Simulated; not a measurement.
# C2HSi (doublet): correlated methods under varied settings, part 2 of 2

Gaussian basis; the settings change from run to run. The steps go on from the part before.

### 7 NEVPT2(5,7)/6-31G

File in.yaml:

```yaml
crystal:
  periodic: [false, false, false]
  atoms:
    - {symbol: C, position_ang: [-0.012455, -0.277117, 1.755797]}
    - {symbol: Si, position_ang: [-0.004451, 0.227208, 0.018184]}
    - {symbol: C, position_ang: [0.039031, -0.233056, -1.577710]}
    - {symbol: H, position_ang: [-0.192654, -0.251725, -2.628772]}
basis:
  gaussian: {orbitals: 6-31G}
magnetization: {spin_polarized: false, initial_magnetization: 1}
hamiltonian: {pseudopotentials: {relativity: scalar}}
correlation: {method: sc_nevpt2, electrons: outside_noble_gas, active_space: {window: {electrons: 5, orbitals: 7}}}
accuracy: high
output: {forces: true}
```

The run is started by

```bash
$ dft run in.yaml --threads 1 --pin off --events-out ev --progress --plain --max-ram 2393MiB
```

The log of the run:

```text
Functional definition: HF
  name "HF"
  cite "Fock, Z. Phys. 61, 126 (1930) doi:10.1007/BF01340294"
  parent pbe
  exchange = exact_x
  correlation = 0
760 factors; integrals over basis functions are off by at most 3.4e-9 eV
mean field evaluation 1: about -9940.4948 eV, gradient 2.3e1 eV
mean field evaluation 2: about -9940.4990 eV, gradient 2.3e1 eV
mean field evaluation 4: about -9942.7599 eV, gradient 6.0e0 eV
mean field evaluation 8: about -9943.3558 eV, gradient 5.0e-1 eV
mean field evaluation 16: about -9943.3808 eV, gradient 1.4e-1 eV
mean field evaluation 32: about -9943.4042 eV, gradient 9.7e-2 eV
mean field evaluation 64: about -9942.8975 eV, gradient 8.5e-2 eV
mean field evaluation 96: about -9943.1396 eV, gradient 2.7e0 eV
mean field evaluation 128: about -9935.4839 eV, gradient 4.3e1 eV
mean field -9943.40439220 eV, -365.4133715317 hartree, gradient 4.9e-8 eV, S^2 0.750000; 9 other end points of the search recorded, 0 dependent functions left out
reference -9943.40439220 eV, -365.4133715317 hartree; 14, 13 occupied and 19, 20 virtual orbitals, 760 factors
state -9946.02078374 eV, -365.5095221473 hartree
state -9946.02078374 eV, -365.5095221473 hartree; corrected -9949.75063032 eV, -365.6465914812 hartree
the calculation of the forces begins
Total energy: -9949.75063032 eV, -365.6465914812 hartree
Relativity: scalar
Atom 0 at    -0.012455    -0.277117     1.755797 Å, force     0.049348    -0.346155     1.563576 eV/Å
Atom 1 at    -0.004451     0.227208     0.018184 Å, force    -0.116109     0.846214     0.203568 eV/Å
Atom 2 at     0.039031    -0.233056    -1.577710 Å, force     0.029841    -0.661189    -1.638732 eV/Å
Atom 3 at    -0.192654    -0.251725    -2.628772 Å, force     0.036921     0.161130    -0.128412 eV/Å
Dipole moment:    -0.009482     0.123866    -0.544785 e Å
```

It took 8 s on 1 thread of Arm Neoverse V1, shared host.

From the report: 735 determinants; active occupations 1.85, 1.80, 1.00, 0.18, 0.15, 0.02, 0.00.

### 8 HF (UHF)/cc-pVDZ

File in.yaml:

```yaml
crystal:
  periodic: [false, false, false]
  atoms:
    - {symbol: C, position_ang: [-0.012455, -0.277117, 1.755797]}
    - {symbol: Si, position_ang: [-0.004451, 0.227208, 0.018184]}
    - {symbol: C, position_ang: [0.039031, -0.233056, -1.577710]}
    - {symbol: H, position_ang: [-0.192654, -0.251725, -2.628772]}
basis:
  gaussian: {orbitals: cc-pVDZ}
magnetization: {spin_polarized: true, initial_magnetization: 1}
hamiltonian: {xc: hf, pseudopotentials: {relativity: none}}
scf: {lower_state_search: light}
output: {orbitals: {seedname: orbitals}}
```

Same command.

The log of the run:

```text
Functional definition: HF
  name "HF"
  cite "Fock, Z. Phys. 61, 126 (1930) doi:10.1007/BF01340294"
  parent pbe
  exchange = exact_x
  correlation = 0
495 factors; integrals over basis functions are off by at most 7.5e-4 eV
mean field evaluation 1: about -9926.3276 eV, gradient 2.0e1 eV
mean field evaluation 2: about -9926.3310 eV, gradient 2.0e1 eV
mean field evaluation 4: about -9929.6245 eV, gradient 4.1e0 eV
mean field evaluation 8: about -9930.2298 eV, gradient 1.1e0 eV
mean field evaluation 16: about -9931.5748 eV, gradient 7.2e-2 eV
mean field evaluation 32: about -9930.9216 eV, gradient 4.5e-1 eV
mean field evaluation 64: about -9931.4022 eV, gradient 1.1e0 eV
mean field evaluation 96: about -9931.4135 eV, gradient 2.9e-1 eV
mean field evaluation 128: about -9928.1342 eV, gradient 1.1e1 eV
mean field evaluation 160: about -9930.1596 eV, gradient 4.1e-1 eV
mean field evaluation 192: about -9931.0683 eV, gradient 3.1e-2 eV
mean field evaluation 224: about -9928.8999 eV, gradient 1.2e0 eV
mean field evaluation 256: about -9930.4591 eV, gradient 1.5e0 eV
mean field evaluation 288: about -9927.9011 eV, gradient 9.7e0 eV
mean field evaluation 320: about -9928.1643 eV, gradient 2.2e0 eV
mean field evaluation 352: about -9925.8874 eV, gradient 1.1e1 eV
mean field evaluation 384: about -9930.9392 eV, gradient 9.2e-1 eV
mean field -9931.57559031 eV, -364.9786710803 hartree, gradient 8.7e-6 eV, S^2 2.406001; 8 other end points of the search recorded, 0 dependent functions left out
reference -9931.57559031 eV, -364.9786710803 hartree; 14, 13 occupied and 37, 38 virtual orbitals, 495 factors
Total energy: -9931.57559031 eV, -364.9786710803 hartree
```

Wall time 3.5 s (1 thread of Arm Neoverse V1, shared host).

From the report: ⟨S²⟩ of the determinant 2.406 (pure doublet: 0.75). The determinant of HF (⟨S²⟩ 2.41) is far from a pure spin state, so its energy mixes those of several spin states; that is harmless only where they are near-degenerate.

### 9 MP2 on ROHF/cc-pVDZ

Changes to in.yaml since step 8:

```diff
@@ -9,5 +9,4 @@
   gaussian: {orbitals: cc-pVDZ}
-magnetization: {spin_polarized: true, initial_magnetization: 1}
-hamiltonian: {xc: hf, pseudopotentials: {relativity: none}}
-scf: {lower_state_search: light}
-output: {orbitals: {seedname: orbitals}}
+magnetization: {spin_polarized: false, initial_magnetization: 1}
+correlation: {method: mp2, electrons: outside_noble_gas}
+scf: {lower_state_search: off}
```

The command is unchanged.

The log of the run:

```text
Functional definition: HF
  name "HF"
  cite "Fock, Z. Phys. 61, 126 (1930) doi:10.1007/BF01340294"
  parent pbe
  exchange = exact_x
  correlation = 0
these checks for a lower state are left out or cut short: stability, starts, cluster_reference, orbital_swaps, neighbouring_geometries, increment
495 factors; integrals over basis functions are off by at most 7.5e-4 eV
mean field evaluation 1: about -9926.2192 eV, gradient 2.7e1 eV
mean field evaluation 2: about -9926.2225 eV, gradient 2.7e1 eV
mean field evaluation 4: about -9929.0926 eV, gradient 7.1e0 eV
mean field evaluation 8: about -9929.8478 eV, gradient 7.5e-1 eV
mean field evaluation 16: about -9929.9264 eV, gradient 2.5e-4 eV
mean field -9929.92637879 eV, -364.9180636748 hartree, gradient 3.4e-6 eV, S^2 0.750000; 0 other end points of the search recorded, 0 dependent functions left out
7 core orbitals not correlated: weight in the atoms' cores, before any rotation towards them, 1.000 or more for the frozen orbitals, at most 0.000 for the correlated occupied ones
reference -9929.92637879 eV, -364.9180636748 hartree; 7, 6 occupied and 37, 38 virtual orbitals, 495 factors
second order -8.33473606 eV of doubles, -0.06435232 eV of singles
Total energy: -9938.32546717 eV, -365.2267244796 hartree
Checks for a lower state left out: stability, starts, cluster_reference, orbital_swaps, neighbouring_geometries, increment
```

Wall time 0.36 s (1 thread of Arm Neoverse V1, shared host).

### 10 CCSD on ROHF/cc-pVDZ

Changes to in.yaml since step 9:

```diff
@@ -10,3 +10,2 @@
 magnetization: {spin_polarized: false, initial_magnetization: 1}
-correlation: {method: mp2, electrons: outside_noble_gas}
-scf: {lower_state_search: off}
+correlation: {method: ccsd, electrons: outside_noble_gas}
```

Same command.

The log of the run:

```text
Functional definition: HF
  name "HF"
  cite "Fock, Z. Phys. 61, 126 (1930) doi:10.1007/BF01340294"
  parent pbe
  exchange = exact_x
  correlation = 0
495 factors; integrals over basis functions are off by at most 7.5e-4 eV
mean field evaluation 1: about -9926.2192 eV, gradient 2.7e1 eV
mean field evaluation 2: about -9926.2225 eV, gradient 2.7e1 eV
mean field evaluation 4: about -9929.0926 eV, gradient 7.1e0 eV
mean field evaluation 8: about -9929.8478 eV, gradient 7.5e-1 eV
mean field evaluation 16: about -9929.9264 eV, gradient 2.5e-4 eV
mean field evaluation 32: about -9929.9002 eV, gradient 2.0e-1 eV
mean field evaluation 64: about -9927.9646 eV, gradient 6.2e0 eV
mean field evaluation 96: about -9929.5294 eV, gradient 1.0e0 eV
mean field evaluation 128: about -9929.5187 eV, gradient 1.3e0 eV
mean field evaluation 160: about -9928.4966 eV, gradient 4.7e-1 eV
mean field evaluation 192: about -9928.5235 eV, gradient 1.0e-1 eV
mean field evaluation 224: about -9929.1847 eV, gradient 4.6e-1 eV
mean field evaluation 256: about -9927.4992 eV, gradient 1.4e1 eV
mean field evaluation 288: about -9928.3962 eV, gradient 6.4e-1 eV
mean field evaluation 320: about -9928.5446 eV, gradient 8.0e-2 eV
mean field evaluation 352: about -9928.1717 eV, gradient 1.3e-2 eV
mean field evaluation 384: about -9929.1749 eV, gradient 1.5e0 eV
mean field evaluation 416: about -9929.7032 eV, gradient 3.5e-1 eV
mean field evaluation 448: about -9929.6429 eV, gradient 2.4e-4 eV
mean field evaluation 480: about -9929.5085 eV, gradient 2.1e-1 eV
mean field evaluation 512: about -9929.2547 eV, gradient 1.0e-3 eV
mean field -9929.92637879 eV, -364.9180636748 hartree, gradient 3.4e-6 eV, S^2 0.750000; 14 other end points of the search recorded, 0 dependent functions left out
mean field evaluation 544: about -9931.5756 eV, gradient 3.3e-2 eV
mean field evaluation 576: about -9930.9012 eV, gradient 6.6e-1 eV
mean field evaluation 608: about -9931.3241 eV, gradient 1.2e0 eV
mean field evaluation 640: about -9930.2556 eV, gradient 5.0e-1 eV
mean field evaluation 672: about -9931.5128 eV, gradient 3.0e-1 eV
mean field evaluation 704: about -9929.9977 eV, gradient 6.0e0 eV
determinant -9929.92637879 eV, -364.9180636748 hartree, with singles and doubles -9939.62445413 eV, -365.2744613699 hartree
determinant -9929.64294197 eV, -364.9076475638 hartree, with singles and doubles -9939.58153639 eV, -365.2728841720 hartree
determinant -9929.54675671 eV, -364.9041128204 hartree, with singles and doubles -9939.49729049 eV, -365.2697881923 hartree
determinant -9929.25474122 eV, -364.8933814492 hartree, with singles and doubles -9939.57959844 eV, -365.2728129537 hartree
determinant -9929.18880255 eV, -364.8909582479 hartree, with singles and doubles -9939.53770105 eV, -365.2712732530 hartree
determinant -9928.55492370 eV, -364.8676636298 hartree, with singles and doubles -9937.70951276 eV, -365.2040885725 hartree
determinant -9928.17169289 eV, -364.8535801574 hartree, with singles and doubles -9937.65523584 eV, -365.2020939324 hartree
determinant -9929.92637879 eV, -364.9180636748 hartree, with singles and doubles -9939.67945805 eV, -365.2764827266 hartree
determinant -9929.64294197 eV, -364.9076475638 hartree, with singles and doubles -9939.63449563 eV, -365.2748303882 hartree
determinant -9929.54675671 eV, -364.9041128204 hartree, with singles and doubles -9939.57498178 eV, -365.2726432946 hartree
determinant -9929.25474122 eV, -364.8933814492 hartree, with singles and doubles -9939.64520624 eV, -365.2752239958 hartree
determinant -9929.18880255 eV, -364.8909582479 hartree, with singles and doubles -9939.54387636 eV, -365.2715001914 hartree
unrestricted determinant -9931.57559031 eV, -364.9786710803 hartree, S^2 2.4060
7 core orbitals not correlated: weight in the atoms' cores, before any rotation towards them, 1.000 or more for the frozen orbitals, at most 0.000 for the correlated occupied ones
reference -9929.92637879 eV, -364.9180636748 hartree; 7, 6 occupied and 37, 38 virtual orbitals, 495 factors
second order -8.33473606 eV of doubles, -0.06435232 eV of singles
cycle   1  -9.75307730 eV  change    2.0e-6 eV  update   6.8e-6
WARN: the results are in doubt because among natural orbitals full CI differs from the method by -0.212 eV
Total energy: -9939.67945609 eV, -365.2764826547 hartree
In doubt: among natural orbitals full CI differs from the method by -0.212 eV
```

Run time: 24 s. Hardware: 1 thread of Arm Neoverse V1, shared host.

From the report: correlation -9.7531 eV; T1 0.106; largest double amplitude 0.18. The program marks this result as in doubt; its last lines say why.

### 11 All runs side by side

 † marks a result that the program doubts.

```csv
level,correlated,functions,energy (eV),time
"NEVPT4(SD)(13,7)/STO-3G (mean of several states)",outside noble gas,20,-9814.9305,1.3 s
CISD/cc-pVDZ (relativity set),outside noble gas,51,-9953.7597,9.5 s
HF (ROHF)/6-31G* (relativity set),,51,-9944.8053,1.7 s
"CASSCF(1,2)/6-31G (mean of several states, relativity set)",,33,-9943.1676,3 s
"CCSD/cc-pVDZ (beside a point charge, on PBE orbitals) †",outside noble gas,51,-9939.6968,10 s
"NEVPT2(5,7)/6-31G (relativity set)",outside noble gas,33,-9949.7506,8 s
HF (UHF)/cc-pVDZ,,51,-9931.5756,3.5 s
MP2 on ROHF/cc-pVDZ,outside noble gas,51,-9938.3255,0.36 s
CCSD on ROHF/cc-pVDZ †,outside noble gas,51,-9939.6795,24 s
```

### 12 Summary of results

This closing draws on all 2 parts.

| quantity | value |
| --- | --- |
| runs | 9 |
| quickest | MP2 on ROHF/cc-pVDZ, 0.36 s |
| slowest | CCSD on ROHF/cc-pVDZ †, 24 s |

In words: Total energies in different bases, with other cores or another treatment of relativity can't be set against each other. CCSD on ROHF/cc-pVDZ † took 67 times as long as MP2 on ROHF/cc-pVDZ; the jobs differ in more than the method.
